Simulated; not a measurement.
# C2H4OS: a torsion, relaxed point by point

Wanted for C2H4OS: a torsion, relaxed point by point.

Method: the levels named in each step.

**Experimental background.**

The rotational constants are A = 11010.242 ± 0.032 MHz, B = 5128.785 ± 0.088 MHz and C = 3573.3379 ± 0.0028 MHz [1]. They come from millimetre- and submillimetre-wave spectra of synthesised gas at room temperature and about 10 Pa, fitted together with earlier microwave lines [1]. The global fit covers the torsional ground state and the first two excited torsional states, and its constants were transformed to the principal axis system [1]. An earlier microwave study gave a larger A and smaller B and C, by some 10 to 30 MHz [1]. These differences far exceed the fit uncertainties, so the quoted errors should not be taken as the accuracy to which a calculated equilibrium structure can be tested.

The same global fit gives the threefold term of the methyl torsional potential as V₃ = 127.4846 ± 0.0015 cm⁻¹ [1]. It is an effective value, fitted together with sizeable V₆ (24.34 cm⁻¹) and V₉ (6.57 cm⁻¹) terms, so it should not be equated with the full barrier height [1].

The dipole components along the principal axes are μₐ = 1.52 D and μ_b = 0.43 D, quoted from earlier Stark-effect measurements [1]. In that earlier work the lines were assigned to the cis form with the help of ab initio calculations [1].

Two bending fundamentals are quoted from earlier low-resolution infrared work: the CSC bend ν₁₂ at 245 cm⁻¹ and the OCS bend ν₁₁ at 320 cm⁻¹ [1]. As observed fundamentals, they include anharmonicity.

Sources

[1] "Rotational spectroscopic study of S-methyl thioformate: A global laboratory analysis of ground and excited torsional states up to 660 GHz" (2020, doi:10.1051/0004-6361/202038200)

The runs below aren't set against these values.

## 1. The starting structure

Bond lengths: C1–S2 1.815 Å, S2–C3 1.746 Å, C3–O4 1.196 Å, C1–H5 1.084 Å, C1–H6 1.084 Å, C1–H7 1.087 Å, C3–H8 1.097 Å. Angles: C1–S2–C3 99.3°, S2–C1–H5 108.6°, S2–C1–H6 107.4°, S2–C1–H7 108.6°, H5–C1–H6 110.9°, H5–C1–H7 110.2°, H6–C1–H7 110.9°, S2–C3–O4 124.3°, S2–C3–H8 110.6°, O4–C3–H8 125.1°.

As a file:

```xyz
8

C    -1.3338   -0.9096    0.0236
S    -0.3113    0.3712    0.8037
C     0.9953    0.4326   -0.3526
O     1.0564   -0.2426   -1.3378
H    -0.7521   -1.8218   -0.0477
H    -2.2057   -1.0545    0.6512
H    -1.6209   -0.5686   -0.9677
H     1.7452    1.1731   -0.0485
```

## 2. A rough first relaxation, PBE-D4/def2-SVP

This run stands in another session on the same molecule. It ended at:

```xyz
8

C    -1.3384   -0.9105    0.0317
S    -0.3176    0.3689    0.8253
C     1.0089    0.4398   -0.3604
O     1.0865   -0.2278   -1.3704
H    -0.7731   -1.8588   -0.0411
H    -2.2345   -1.0478    0.6646
H    -1.6337   -0.5844   -0.9836
H     1.7751    1.2004   -0.0418
```

## 3. Relaxation, PBE0-D4/def2-TZVPP

This run stands in another session on the same molecule. It ended at:

```xyz
8

C    -1.3283   -0.9045    0.0268
S    -0.3188    0.3597    0.8041
C     0.9936    0.4332   -0.3524
O     1.0835   -0.2269   -1.3498
H    -0.7711   -1.8362   -0.0463
H    -2.2046   -1.0419    0.6575
H    -1.6305   -0.5824   -0.9676
H     1.7495    1.1789   -0.0480
```

## 4. Turn 0°, PBE0-D4/def2-TZVP

The input, input.yaml:

```yaml
crystal:
  periodic: [false, false, false]
  atoms:
    - { symbol: C, position_ang: [-1.32844228, -0.90461739, 0.02669908] }
    - { symbol: S, position_ang: [-0.31865587, 0.35967268, 0.80380199] }
    - { symbol: C, position_ang: [0.99388354, 0.43319478, -0.35257883] }
    - { symbol: O, position_ang: [1.08363373, -0.22706264, -1.34991919] }
    - { symbol: H, position_ang: [-0.77106731, -1.83702678, -0.04640087] }
    - { symbol: H, position_ang: [-2.20509931, -1.04177023, 0.65834291] }
    - { symbol: H, position_ang: [-1.63122123, -0.58237816, -0.96821937] }
    - { symbol: H, position_ang: [1.75008874, 1.17973774, -0.04744572] }
basis:
  gaussian: { orbitals: def2-TZVP }
hamiltonian:
  xc: pbe0
  dispersion: d4
output:
  forces: true
```

On the command line:

```console
$ dft run input.yaml --threads 4 --pin off --max-ram 10240MiB --backend cpu --events-out ev --progress --plain --runs-dir out
```

The log of the run, shortened:

```text
Warning: RAYON_NUM_THREADS=4 ignored (pool sized by the plan → 4); use --threads N
[...]
Functional definition: PBE0
[...]
958 factors; their error is unknown
[...]
mean field -15015.00976311 eV, -551.7914312550 hartree, gradient 4.1e-5 eV, S^2 0.000000; 0 other end points of the search recorded, 0 dependent functions left out
[...]
reference -15015.00978775 eV, -551.7914321607 hartree; 20, 20 occupied and 134, 134 virtual orbitals, 958 factors
Total energy: -15015.13197226 eV, -551.7959223584 hartree
Atom 0 at    -1.328442    -0.904617     0.026699 Å, force     0.000577     0.000007    -0.000024 eV/Å
Atom 1 at    -0.318656     0.359673     0.803802 Å, force    -0.000758     0.001462     0.002330 eV/Å
Atom 2 at     0.993884     0.433195    -0.352579 Å, force    -0.003026    -0.003179    -0.002100 eV/Å
Atom 3 at     1.083634    -0.227063    -1.349919 Å, force     0.003263     0.001800    -0.000161 eV/Å
Atom 4 at    -0.771067    -1.837027    -0.046401 Å, force    -0.000153     0.000486    -0.000334 eV/Å
Atom 5 at    -2.205099    -1.041770     0.658343 Å, force     0.000472     0.000262    -0.000018 eV/Å
Atom 6 at    -1.631221    -0.582378    -0.968219 Å, force     0.000028    -0.000164     0.000438 eV/Å
Atom 7 at     1.750089     1.179738    -0.047446 Å, force    -0.000403    -0.000674    -0.000132 eV/Å
Dipole moment:    -0.242323     0.017321     0.256028 e Å
```

Wall time 1.6 s (4 threads of Arm Neoverse V1, shared host); peak memory 0.29 GiB.

The dihedral of atoms 3, 2, 1, 5 is held, and an outer optimiser relaxed the rest on the program's forces (PBE0-D4/def2-TZVP); its steps aren't shown.

## 5. Turn 20°, PBE0-D4/def2-TZVP

The input, input.yaml:

```yaml
crystal:
  periodic: [false, false, false]
  atoms:
    - { symbol: C, position_ang: [-1.332765, -0.90773663, 0.03175983] }
    - { symbol: S, position_ang: [-0.31653664, 0.35777102, 0.79915638] }
    - { symbol: C, position_ang: [0.99784414, 0.43303035, -0.35641831] }
    - { symbol: O, position_ang: [1.09518428, -0.22141377, -1.35660336] }
    - { symbol: H, position_ang: [-0.9496195, -1.90006365, 0.26492305] }
    - { symbol: H, position_ang: [-2.3411169, -0.79755623, 0.42793987] }
    - { symbol: H, position_ang: [-1.33190112, -0.76010207, -1.0471923] }
    - { symbol: H, position_ang: [1.74787206, 1.18378944, -0.04684537] }
basis:
  gaussian: { orbitals: def2-TZVP }
hamiltonian:
  xc: pbe0
  dispersion: d4
output:
  forces: true
```

On the command line:

```console
$ dft run input.yaml --threads 4 --pin off --max-ram 10240MiB --backend cpu --events-out ev --progress --plain --runs-dir out
```

The log of the run, shortened:

```text
Warning: RAYON_NUM_THREADS=4 ignored (pool sized by the plan → 4); use --threads N
[...]
[... 1 set-up line as earlier in the session ...]
[...]
958 factors; their error is unknown
[...]
mean field -15015.00779163 eV, -551.7913588046 hartree, gradient 4.2e-5 eV, S^2 0.000000; 0 other end points of the search recorded, 0 dependent functions left out
[...]
reference -15015.00781615 eV, -551.7913597055 hartree; 20, 20 occupied and 134, 134 virtual orbitals, 958 factors
[...]
Atom 3 at     1.095184    -0.221414    -1.356603 Å, force     0.000772     0.000924    -0.000583 eV/Å
Atom 4 at    -0.949619    -1.900064     0.264923 Å, force     0.004300     0.000255    -0.006118 eV/Å
Atom 5 at    -2.341117    -0.797556     0.427940 Å, force    -0.000145    -0.000287    -0.000101 eV/Å
Atom 6 at    -1.331901    -0.760102    -1.047192 Å, force     0.000349     0.000081     0.000211 eV/Å
Atom 7 at     1.747872     1.183789    -0.046845 Å, force    -0.000050     0.000204    -0.000815 eV/Å
Dipole moment:    -0.244033     0.016711     0.255209 e Å
```

Run time: 1.5 s. Hardware: 4 threads of Arm Neoverse V1, shared host; peak memory 0.29 GiB.

## 6. Turn 40°, PBE0-D4/def2-TZVP

The input, input.yaml:

```yaml
crystal:
  periodic: [false, false, false]
  atoms:
    - { symbol: C, position_ang: [-1.34232924, -0.90847501, 0.0384329] }
    - { symbol: S, position_ang: [-0.31218604, 0.35277566, 0.79532623] }
    - { symbol: C, position_ang: [1.00184917, 0.43309541, -0.36306586] }
    - { symbol: O, position_ang: [1.10598629, -0.20863339, -1.3704177] }
    - { symbol: H, position_ang: [-1.19383278, -1.86611472, 0.53517103] }
    - { symbol: H, position_ang: [-2.38326759, -0.60169162, 0.12452317] }
    - { symbol: H, position_ang: [-1.05480562, -0.99020528, -1.0102133] }
    - { symbol: H, position_ang: [1.74991409, 1.18029225, -0.0416541] }
basis:
  gaussian: { orbitals: def2-TZVP }
hamiltonian:
  xc: pbe0
  dispersion: d4
output:
  forces: true
```

On the command line:

```console
$ dft run input.yaml --threads 4 --pin off --max-ram 10240MiB --backend cpu --events-out ev --progress --plain --runs-dir out
```

The log of the run, shortened:

```text
Warning: RAYON_NUM_THREADS=4 ignored (pool sized by the plan → 4); use --threads N
[...]
[... 1 set-up line as earlier in the session ...]
[...]
958 factors; their error is unknown
[...]
mean field -15015.00835656 eV, -551.7913795655 hartree, gradient 4.3e-5 eV, S^2 0.000000; 0 other end points of the search recorded, 0 dependent functions left out
[...]
reference -15015.00838127 eV, -551.7913804736 hartree; 20, 20 occupied and 134, 134 virtual orbitals, 958 factors
[...]
Atom 3 at     1.105986    -0.208633    -1.370418 Å, force    -0.001433     0.002389    -0.001512 eV/Å
Atom 4 at    -1.193833    -1.866115     0.535171 Å, force    -0.004196     0.001244     0.003553 eV/Å
Atom 5 at    -2.383268    -0.601692     0.124523 Å, force     0.000458     0.000616    -0.000397 eV/Å
Atom 6 at    -1.054806    -0.990205    -1.010213 Å, force     0.000177    -0.000726    -0.000064 eV/Å
Atom 7 at     1.749914     1.180292    -0.041654 Å, force    -0.001439     0.001875    -0.001237 eV/Å
Dipole moment:    -0.239436     0.014357     0.253674 e Å
```

Wall time 1.6 s (4 threads of Arm Neoverse V1, shared host); peak memory 0.29 GiB.

## 7. Turn 60°, PBE0-D4/def2-TZVP

The input, input.yaml:

```yaml
crystal:
  periodic: [false, false, false]
  atoms:
    - { symbol: C, position_ang: [-1.346945, -0.90624444, 0.03841704] }
    - { symbol: S, position_ang: [-0.30862426, 0.34744862, 0.7968367] }
    - { symbol: C, position_ang: [1.00341821, 0.43224217, -0.36467751] }
    - { symbol: O, position_ang: [1.1114451, -0.20760195, -1.37269725] }
    - { symbol: H, position_ang: [-1.46898882, -1.74147893, 0.72599425] }
    - { symbol: H, position_ang: [-2.31835612, -0.47876551, -0.20443431] }
    - { symbol: H, position_ang: [-0.8448555, -1.23812015, -0.87182183] }
    - { symbol: H, position_ang: [1.75040815, 1.17874631, -0.03988983] }
basis:
  gaussian: { orbitals: def2-TZVP }
hamiltonian:
  xc: pbe0
  dispersion: d4
output:
  forces: true
```

On the command line:

```console
$ dft run input.yaml --threads 4 --pin off --max-ram 10240MiB --backend cpu --events-out ev --progress --plain --runs-dir out
```

The log of the run, shortened:

```text
Warning: RAYON_NUM_THREADS=4 ignored (pool sized by the plan → 4); use --threads N
[...]
[... 1 set-up line as earlier in the session ...]
[...]
958 factors; their error is unknown
[...]
mean field -15015.01026182 eV, -551.7914495822 hartree, gradient 4.1e-5 eV, S^2 0.000000; 0 other end points of the search recorded, 0 dependent functions left out
[...]
reference -15015.01028632 eV, -551.7914504827 hartree; 20, 20 occupied and 134, 134 virtual orbitals, 958 factors
[...]
Atom 3 at     1.111445    -0.207602    -1.372697 Å, force     0.000110     0.000268    -0.000017 eV/Å
Atom 4 at    -1.468989    -1.741479     0.725994 Å, force     0.000680    -0.000605    -0.000643 eV/Å
Atom 5 at    -2.318356    -0.478766    -0.204434 Å, force    -0.000028     0.000069    -0.000001 eV/Å
Atom 6 at    -0.844855    -1.238120    -0.871822 Å, force    -0.000059     0.000080     0.000227 eV/Å
Atom 7 at     1.750408     1.178746    -0.039890 Å, force     0.000274    -0.000123    -0.000274 eV/Å
Dipole moment:    -0.236537     0.015068     0.251816 e Å
```

It took 1.6 s on 4 threads of Arm Neoverse V1, shared host; peak memory 0.29 GiB.

## 8. Turn 80°, PBE0-D4/def2-TZVP

The input, input.yaml:

```yaml
crystal:
  periodic: [false, false, false]
  atoms:
    - { symbol: C, position_ang: [-1.34434497, -0.904066, 0.03296521] }
    - { symbol: S, position_ang: [-0.30840741, 0.3463128, 0.79995735] }
    - { symbol: C, position_ang: [1.00228932, 0.43307754, -0.36152023] }
    - { symbol: O, position_ang: [1.10813347, -0.211386, -1.36697014] }
    - { symbol: H, position_ang: [-1.74696639, -1.5429062, 0.81714978] }
    - { symbol: H, position_ang: [-2.15827527, -0.43573334, -0.51852731] }
    - { symbol: H, position_ang: [-0.72355055, -1.48372975, -0.65047334] }
    - { symbol: H, position_ang: [1.75182164, 1.17821492, -0.03858331] }
basis:
  gaussian: { orbitals: def2-TZVP }
hamiltonian:
  xc: pbe0
  dispersion: d4
output:
  forces: true
```

On the command line:

```console
$ dft run input.yaml --threads 4 --pin off --max-ram 10240MiB --backend cpu --events-out ev --progress --plain --runs-dir out
```

The log of the run, shortened:

```text
Warning: RAYON_NUM_THREADS=4 ignored (pool sized by the plan → 4); use --threads N
[...]
[... 1 set-up line as earlier in the session ...]
[...]
958 factors; their error is unknown
[...]
mean field -15015.00804079 eV, -551.7913679610 hartree, gradient 4.3e-5 eV, S^2 0.000000; 0 other end points of the search recorded, 0 dependent functions left out
[...]
reference -15015.00806548 eV, -551.7913688684 hartree; 20, 20 occupied and 134, 134 virtual orbitals, 958 factors
[...]
Atom 3 at     1.108133    -0.211386    -1.366970 Å, force    -0.000456    -0.000364    -0.000117 eV/Å
Atom 4 at    -1.746966    -1.542906     0.817150 Å, force     0.004682    -0.003416    -0.000517 eV/Å
Atom 5 at    -2.158275    -0.435733    -0.518527 Å, force     0.000088     0.000262     0.000020 eV/Å
Atom 6 at    -0.723551    -1.483730    -0.650473 Å, force     0.000277    -0.000279    -0.000230 eV/Å
Atom 7 at     1.751822     1.178215    -0.038583 Å, force    -0.000217    -0.000010     0.000435 eV/Å
Dipole moment:    -0.240606     0.014411     0.253867 e Å
```

Run time: 1.6 s. Hardware: 4 threads of Arm Neoverse V1, shared host; peak memory 0.29 GiB.

## 9. Turn 100°, PBE0-D4/def2-TZVP

The input, input.yaml:

```yaml
crystal:
  periodic: [false, false, false]
  atoms:
    - { symbol: C, position_ang: [-1.33540013, -0.90266744, 0.02667548] }
    - { symbol: S, position_ang: [-0.3124588, 0.35090228, 0.80465532] }
    - { symbol: C, position_ang: [0.99687413, 0.43418647, -0.35594312] }
    - { symbol: O, position_ang: [1.08995127, -0.21489678, -1.36004522] }
    - { symbol: H, position_ang: [-2.00142901, -1.2969555, 0.79270403] }
    - { symbol: H, position_ang: [-1.91719282, -0.47177607, -0.78672968] }
    - { symbol: H, position_ang: [-0.69702612, -1.69470619, -0.36196796] }
    - { symbol: H, position_ang: [1.75424274, 1.17458466, -0.03929803] }
basis:
  gaussian: { orbitals: def2-TZVP }
hamiltonian:
  xc: pbe0
  dispersion: d4
output:
  forces: true
```

On the command line:

```console
$ dft run input.yaml --threads 4 --pin off --max-ram 10240MiB --backend cpu --events-out ev --progress --plain --runs-dir out
```

The log of the run, shortened:

```text
Warning: RAYON_NUM_THREADS=4 ignored (pool sized by the plan → 4); use --threads N
[...]
[... 1 set-up line as earlier in the session ...]
[...]
958 factors; their error is unknown
[...]
mean field -15015.00799777 eV, -551.7913663800 hartree, gradient 4.1e-5 eV, S^2 0.000000; 0 other end points of the search recorded, 0 dependent functions left out
[...]
reference -15015.00802229 eV, -551.7913672811 hartree; 20, 20 occupied and 134, 134 virtual orbitals, 958 factors
[...]
Atom 3 at     1.089951    -0.214897    -1.360045 Å, force    -0.001476     0.001537    -0.001460 eV/Å
Atom 4 at    -2.001429    -1.296955     0.792704 Å, force    -0.005346     0.005006    -0.001897 eV/Å
Atom 5 at    -1.917193    -0.471776    -0.786730 Å, force    -0.000027     0.000041     0.000058 eV/Å
Atom 6 at    -0.697026    -1.694706    -0.361968 Å, force     0.000220    -0.000058     0.000202 eV/Å
Atom 7 at     1.754243     1.174585    -0.039298 Å, force    -0.000942     0.001523    -0.001214 eV/Å
Dipole moment:    -0.241903     0.013512     0.257352 e Å
```

Run time: 1.5 s. Hardware: 4 threads of Arm Neoverse V1, shared host; peak memory 0.29 GiB.

## 10. Turn 0°, wB97M-V/def2-TZVPP

The input, input.yaml:

```yaml
crystal:
  periodic: [false, false, false]
  atoms:
    - { symbol: C, position_ang: [-1.32844228, -0.90461739, 0.02669908] }
    - { symbol: S, position_ang: [-0.31865587, 0.35967268, 0.80380199] }
    - { symbol: C, position_ang: [0.99388354, 0.43319478, -0.35257883] }
    - { symbol: O, position_ang: [1.08363373, -0.22706264, -1.34991919] }
    - { symbol: H, position_ang: [-0.77106731, -1.83702678, -0.04640087] }
    - { symbol: H, position_ang: [-2.20509931, -1.04177023, 0.65834291] }
    - { symbol: H, position_ang: [-1.63122123, -0.58237816, -0.96821937] }
    - { symbol: H, position_ang: [1.75008874, 1.17973774, -0.04744572] }
basis:
  gaussian: { orbitals: def2-TZVPP }
hamiltonian:
  xc: { name: wB97M-V }
```

On the command line:

```console
$ dft run input.yaml --threads 4 --pin off --max-ram 10240MiB --backend cpu --events-out ev --progress --plain --runs-dir out
```

The log of the run, shortened:

```text
Warning: RAYON_NUM_THREADS=4 ignored (pool sized by the plan → 4); use --threads N
[...]
Functional definition: wB97M-V
[...]
  gx(w, u) = 1 - cx + cx01*u + cx10*w
  gss(w, u) = css00 + css04*u^4 + css10*w + css20*w^2 + css43*w^4*u^3
  gos(w, u) = cos00 + cos10*w + (cos20 + cos21*u)*w^2 + (cos60 + cos61*u)*w^6
[...]
      + integral(e_c_pw_mod_opposite_spin*gos(b97_w_opposite, b97_u_opposite)) + vv10(b, c)
1038 factors; their error is unknown
234 factors; integrals over basis functions are off by at most 9.5e-6 eV
[...]
mean field -15021.33900916 eV, -552.0240267573 hartree, gradient 8.2e-5 eV, S^2 0.000000; 0 other end points of the search recorded, 0 dependent functions left out
reference -15021.33904891 eV, -552.0240282182 hartree; 20, 20 occupied and 171, 171 virtual orbitals, 1038 factors
Total energy: -15021.33904891 eV, -552.0240282182 hartree
```

It took 5.1 s on 4 threads of Arm Neoverse V1, shared host; peak memory 0.52 GiB.

## 11. Turn 20°, wB97M-V/def2-TZVPP

The input, input.yaml:

```yaml
crystal:
  periodic: [false, false, false]
  atoms:
    - { symbol: C, position_ang: [-1.332765, -0.90773663, 0.03175983] }
    - { symbol: S, position_ang: [-0.31653664, 0.35777102, 0.79915638] }
    - { symbol: C, position_ang: [0.99784414, 0.43303035, -0.35641831] }
    - { symbol: O, position_ang: [1.09518428, -0.22141377, -1.35660336] }
    - { symbol: H, position_ang: [-0.9496195, -1.90006365, 0.26492305] }
    - { symbol: H, position_ang: [-2.3411169, -0.79755623, 0.42793987] }
    - { symbol: H, position_ang: [-1.33190112, -0.76010207, -1.0471923] }
    - { symbol: H, position_ang: [1.74787206, 1.18378944, -0.04684537] }
basis:
  gaussian: { orbitals: def2-TZVPP }
hamiltonian:
  xc: { name: wB97M-V }
```

On the command line:

```console
$ dft run input.yaml --threads 4 --pin off --max-ram 10240MiB --backend cpu --events-out ev --progress --plain --runs-dir out
```

The log of the run, shortened:

```text
Warning: RAYON_NUM_THREADS=4 ignored (pool sized by the plan → 4); use --threads N
[...]
[... 1 set-up line as earlier in the session ...]
[...]
  gx(w, u) = 1 - cx + cx01*u + cx10*w
  gss(w, u) = css00 + css04*u^4 + css10*w + css20*w^2 + css43*w^4*u^3
  gos(w, u) = cos00 + cos10*w + (cos20 + cos21*u)*w^2 + (cos60 + cos61*u)*w^6
[...]
      + integral(e_c_pw_mod_opposite_spin*gos(b97_w_opposite, b97_u_opposite)) + vv10(b, c)
1038 factors; their error is unknown
234 factors; integrals over basis functions are off by at most 8.1e-6 eV
[...]
mean field -15021.33336983 eV, -552.0238195157 hartree, gradient 7.7e-5 eV, S^2 0.000000; 0 other end points of the search recorded, 0 dependent functions left out
reference -15021.33340959 eV, -552.0238209768 hartree; 20, 20 occupied and 171, 171 virtual orbitals, 1038 factors
Total energy: -15021.33340959 eV, -552.0238209768 hartree
```

Wall time 5 s (4 threads of Arm Neoverse V1, shared host); peak memory 0.52 GiB.

## 12. Turn 40°, wB97M-V/def2-TZVPP

The input, input.yaml:

```yaml
crystal:
  periodic: [false, false, false]
  atoms:
    - { symbol: C, position_ang: [-1.34232924, -0.90847501, 0.0384329] }
    - { symbol: S, position_ang: [-0.31218604, 0.35277566, 0.79532623] }
    - { symbol: C, position_ang: [1.00184917, 0.43309541, -0.36306586] }
    - { symbol: O, position_ang: [1.10598629, -0.20863339, -1.3704177] }
    - { symbol: H, position_ang: [-1.19383278, -1.86611472, 0.53517103] }
    - { symbol: H, position_ang: [-2.38326759, -0.60169162, 0.12452317] }
    - { symbol: H, position_ang: [-1.05480562, -0.99020528, -1.0102133] }
    - { symbol: H, position_ang: [1.74991409, 1.18029225, -0.0416541] }
basis:
  gaussian: { orbitals: def2-TZVPP }
hamiltonian:
  xc: { name: wB97M-V }
```

On the command line:

```console
$ dft run input.yaml --threads 4 --pin off --max-ram 10240MiB --backend cpu --events-out ev --progress --plain --runs-dir out
```

The log of the run, shortened:

```text
Warning: RAYON_NUM_THREADS=4 ignored (pool sized by the plan → 4); use --threads N
[...]
[... 1 set-up line as earlier in the session ...]
[...]
  gx(w, u) = 1 - cx + cx01*u + cx10*w
  gss(w, u) = css00 + css04*u^4 + css10*w + css20*w^2 + css43*w^4*u^3
  gos(w, u) = cos00 + cos10*w + (cos20 + cos21*u)*w^2 + (cos60 + cos61*u)*w^6
[...]
      + integral(e_c_pw_mod_opposite_spin*gos(b97_w_opposite, b97_u_opposite)) + vv10(b, c)
1038 factors; their error is unknown
233 factors; integrals over basis functions are off by at most 1.0e-5 eV
[...]
mean field -15021.32685009 eV, -552.0235799198 hartree, gradient 8.2e-5 eV, S^2 0.000000; 0 other end points of the search recorded, 0 dependent functions left out
reference -15021.32688974 eV, -552.0235813770 hartree; 20, 20 occupied and 171, 171 virtual orbitals, 1038 factors
Total energy: -15021.32688974 eV, -552.0235813770 hartree
```

Run time: 5.1 s. Hardware: 4 threads of Arm Neoverse V1, shared host; peak memory 0.52 GiB.

(Part 1 of 3 ends here.)
